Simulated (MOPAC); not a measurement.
A run for MOPAC: PM3 on O2, 2S+1 = 3, a spin state set in the input, which need not be the lowest, a point of a bond scan (R = 1.229 Å).

```
PM3 1SCF PRECISE CHARGE=0 UHF MS=1 THREADS=1
O2

O      0.00000000 1     0.00000000 1     0.00000000 1
O      0.00000000 1     0.00000000 1     1.22859300 1
```

Output:

```
*******************************************************************************
 **                                                                           **
 **                              MOPAC v23.2.5                                **
 **                                                                           **
 *******************************************************************************
 ** MOPAC's Digital Object Identifier: https://doi.org/10.5281/zenodo.6511958 **
 **                                                                           **
 ** Please cite the open-source release paper for use of this MOPAC version:  **
 ** J. E. Moussa and J. J. P. Stewart (2026)                                  **
 ** MOPAC: An open-source semiempirical molecular orbital program             **
 ** J. Open Source Softw., 11(119), 8025, https://doi.org/10.21105/joss.08025 **
 *******************************************************************************

                              PM3 CALCULATION RESULTS

 *******************************************************************************
 *  PM3        - The PM3 Hamiltonian to be used
 *  UHF        - UNRESTRICTED HARTREE-FOCK CALCULATION
 *
 *
 *
 *                 CHARGE ON SYSTEM = 0
 *
 *
 *
 *  MS=        - IN MECI, MAGNETIC COMPONENT OF SPIN =  1.0
 *  PRECISE    - TIGHTER CRITERIA TO BE USED
 *  1SCF       - DO 1 SCF AND THEN STOP
 *  THREADS=1  - MULTI-THREADING NOT USED
 *  T=         - A TIME OF 172800.0 SECONDS REQUESTED
 *  DUMP=N     - RESTART FILE WRITTEN EVERY 7200.0 SECONDS REQUESTED
 *******************************************************************************
PM3 1SCF PRECISE CHARGE=0 UHF MS=1 THREADS=1
 O2

   ATOM   CHEMICAL          X               Y               Z
  NUMBER   SYMBOL      (ANGSTROMS)     (ANGSTROMS)     (ANGSTROMS)

     1       O          0.00000000  *   0.00000000  *   0.00000000  *
     2       O          0.00000000  *   0.00000000  *   1.22859300  *



          CARTESIAN COORDINATES

    NO.       ATOM           X           Y           Z

     1         O          0.0000      0.0000      0.0000
     2         O          0.0000      0.0000      1.2286

  O: (PM3): J. J. P. STEWART, J. COMP. CHEM. 10, 209 (1989).

           Empirical Formula: O2  =     2 atoms



      MOLECULAR POINT GROUP   :   D*h


          UHF CALCULATION, NO. OF ALPHA ELECTRONS =    7
                           NO. OF BETA  ELECTRONS =    5

 -------------------------------------------------------------------------------
 PM3 1SCF PRECISE CHARGE=0 UHF MS=1 THREADS=1
 O2



     1SCF WAS SPECIFIED, SO BFGS WAS NOT USED
     SCF FIELD WAS ACHIEVED


                              PM3 CALCULATION
                                                       MOPAC v23.2.5 Linux




          FINAL HEAT OF FORMATION =          0.40901 KCAL/MOL =       1.71132 KJ/MOL


          COSMO AREA              =         50.29 SQUARE ANGSTROMS
          COSMO VOLUME            =         32.30 CUBIC ANGSTROMS

          IONIZATION POTENTIAL    =         12.136848 EV
          ALPHA SOMO LUMO (EV)    =        -12.137  4.030
          BETA  SOMO LUMO (EV)    =        -15.444 -0.555
          NO. OF ALPHA ELECTRONS  =          7
          NO. OF BETA  ELECTRONS  =          5
          MOLECULAR WEIGHT        =         31.9988         POINT GROUP:  D*h

          MOLECULAR DIMENSIONS (Angstroms)

            Atom       Atom       Distance
            O     2    O     1     1.22859
            O     2    O     1     0.00000
            O     1    O     2     0.00000


          SCF CALCULATIONS        =          1





   ATOM   CHEMICAL          X               Y               Z
  NUMBER   SYMBOL      (ANGSTROMS)     (ANGSTROMS)     (ANGSTROMS)

     1       O          0.00000000  *   0.00000000  *   0.00000000  *
     2       O          0.00000000  *   0.00000000  *   1.22859300  *

                             CARTESIAN COORDINATES

   1    O        0.000000000     0.000000000     0.000000000
   2    O        0.000000000     0.000000000     1.228593000


           Empirical Formula: O2  =     2 atoms



      MOLECULAR POINT GROUP   :   D*h


          ALPHA EIGENVALUES
 -36.73437 -30.93978 -18.83816 -18.13963 -18.13963 -12.13685 -12.13685   4.03015


           BETA EIGENVALUES
 -36.36961 -30.23214 -18.26415 -15.44405 -15.44405  -0.55452  -0.55452   4.82361


              NET ATOMIC CHARGES AND DIPOLE CONTRIBUTIONS

  ATOM NO.   TYPE          CHARGE      No. of ELECS.   s-Pop       p-Pop
    1          O          -0.000000        6.0000     1.93833     4.06167
    2          O           0.000000        6.0000     1.93833     4.06167
 DIPOLE           X         Y         Z       TOTAL
 POINT-CHG.     0.000     0.000     0.000     0.000
 HYBRID         0.000     0.000    -0.000     0.000
 SUM            0.000     0.000     0.000     0.000


          ATOMIC ORBITAL ELECTRON POPULATIONS

     Atom    s        px        py        pz
    1  O   1.93833   1.50000   1.50000   1.06167
    2  O   1.93833   1.50000   1.50000   1.06167


                    (SZ)    =    1.000000
                    (S**2)  =    2.000017


          ATOMIC ORBITAL SPIN POPULATIONS

    Atom   Total    s     px     py     pz
         Atomic
    1  O  1.0000  0.001  0.500  0.500 -0.001
    2  O  1.0000  0.001  0.500  0.500 -0.001

 **********************
 *                    *
 * JOB ENDED NORMALLY *
 *                    *
 **********************




 == MOPAC DONE ==
```

The run finished.

Cost: about 0.020 core-seconds (a rough figure).
